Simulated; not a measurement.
Relaxed-ion elastic tensor of Cs (bcc (W type), Im-3m) in GPa (Voigt order), plane-wave PAW LDA; density 2.31 g/cm³, 95.51 Å³ per atom.

```tsv
	1	2	3	4	5	6
1	2.8	2.3	2.3	0.0	0.0	0.0
2	2.3	2.8	2.3	0.0	0.0	0.0
3	2.3	2.3	2.8	0.0	0.0	0.0
4	0.0	0.0	0.0	1.9	0.0	0.0
5	0.0	0.0	0.0	0.0	1.9	0.0
6	0.0	0.0	0.0	0.0	0.0	1.9
```

Is the crystal mechanically stable?

Yes: the smallest eigenvalue of C is 0.5 GPa.

Work out the Voigt, Reuss and Hill averages.

K_V = 2.5, K_R = 2.5, K_H = 2.5; G_V = 1.3, G_R = 0.5, G_H = 0.9 GPa.

Give Young's modulus, Poisson's ratio, Pugh's ratio and the universal anisotropy index.

E = 9KG/(3K + G) = 2.4 GPa; ν = 0.34; K/G = 2.78 (ductile by the Pugh limit of 1.75); A_U = 5G_V/G_R + K_V/K_R − 6 = 6.92.

Estimate the sound speeds and the Debye temperature.

v_l = √((K + 4G/3)/ρ) = 1260 m/s, v_t = √(G/ρ) = 624 m/s, mean 700 m/s; Θ = (h/k)(3n/4πV)^(1/3) v_m = 45.6 K.

Give the Zener ratio and Young's modulus along [100], [110] and [111].

A = 2C44/(C11 − C12) = 7.64; 1/E = S11 − 2(S11 − S12 − S44/2)Γ with Γ = 0, 1/4, 1/3 gives 0.7, 2.0, 4.6 GPa.

The LDA relaxation kept the symmetry of its start. The volume lies 13 % below the measured one (static lattice; 0 K; as given in Gábor I. Csonka, John P. Perdew, Adrienn Ruzsinszky et al., Physical Review B (2009), arXiv:0903.4037). As this level gives no gap, shear constants depend on the k-mesh and smearing (Fermi–Dirac, 0.1 eV here). Spin–orbit coupling is left out wherever it is not named.

Potentials: the later of the program's two PAW sets.
